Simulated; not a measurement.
In PBEsol in a plane-wave PAW code, InS in the orthorhombic phase (Pnnm; In on 4g, S on 4g) relaxes to a = 4.377 Å, b = 10.681 Å, c = 3.950 Å. In has 3 nearest neighbours from 2.52 Å (trigonal pyramidal); S has 3 nearest neighbours from 2.52 Å (trigonal pyramidal). Its formation energy from the elements is -0.53 eV/atom, with no fitted shifts.

It is gapped at this level: 0.81 eV (indirect). The screened hybrid HSE06 puts the gap at 1.60 eV. Gap from PBEsol with spin–orbit coupling: 0.81 eV. Electrons at the band edge weigh 0.12, 0.42, 0.45 mₑ (principal values). The hole mass is 0.20, 0.33, 0.74 mₑ (principal values).

The bulk modulus is 25.2 GPa. The elastic constants imply a Debye temperature near 228 K. Born charges are In +2.78, S -2.78 e. Bader charges are In +0.88, S -0.88 e.

Measured, for comparison: gap (eV) 2.09 [optical gap; room temperature; as given in Pallavi Kushwaha, Anuradha Patra, E. Anjali et al., Optical Materials (2013), arXiv:1309.7485] against 0.81 (0.81 with spin–orbit coupling); HSE06 1.60. The calculation is for a static lattice.

The workflow started from a Materials Project entry (that database holds measured and hypothetical structures alike); the Crystallography Open Database files this formula in space group No. 58, but the cells were not matched. Its standing as an ambient phase is unchecked. Symmetry was held in the PBEsol relaxation; its stability against distortions is not shown here. The references are the lowest solids computed at this level, not always the standard phases. Scalar-relativistic: spin–orbit coupling is off unless named, which matters more the heavier the elements.

Potentials: the later of the program's two PAW sets.
